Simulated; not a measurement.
For zinc-blende CuI, PBEsol (plane waves, PAW) gives:

lattice constant a: 5.939 Å
bulk modulus B0: 49.4 GPa
cohesive energy: 2.94 eV/atom
band gap at the measured cell: 1.03 eV

What does B3LYP (VWN-RPA form) (PAW) give for the same quantities?


- lattice constant a: 6.227 Å (rises by 4.8 %)
- bulk modulus: 30.8 GPa (falls by 38 %)
- cohesive energy: 2.21 eV/atom (drops by 0.73 eV/atom)
- band gap at the measured cell: 2.92 eV (increases by 1.89 eV)

For comparison: lattice constant a 6.053 ± 0.003 Å (measured, temperature not stated, no zero-point or thermal correction, our sources range from 6.044 to 6.054; as tabulated in arXiv:2305.18931); bulk modulus 36.6 GPa (measured, temperature not stated, no zero-point or thermal correction; as tabulated in Gopakumar et al. (2017), arXiv:1612.07068); band gap 3.12 eV (measured, temperature not stated, not corrected to a static lattice, our sources range from 2.95 to 3.12; as tabulated in Abedi et al. (2022), arXiv:2211.14644).

Changes are worked out from the printed values.

Unless a cell is named, each level is at its own relaxed cell (PBEsol 26.19, B3LYP (VWN-RPA form) 30.19 Å³/atom).

Levels without +SOC leave out spin–orbit coupling, which shifts energies and cells of such heavy elements.

Levels without +SOC have no spin–orbit coupling; where heavier elements are present it shifts gaps, mostly down, and can invert bands. Density-functional gaps are differences of (generalised) Kohn–Sham levels.

The program's density-functional and Hartree–Fock values are scalar-relativistic unless marked +SOC, with PAW data made under PBE.
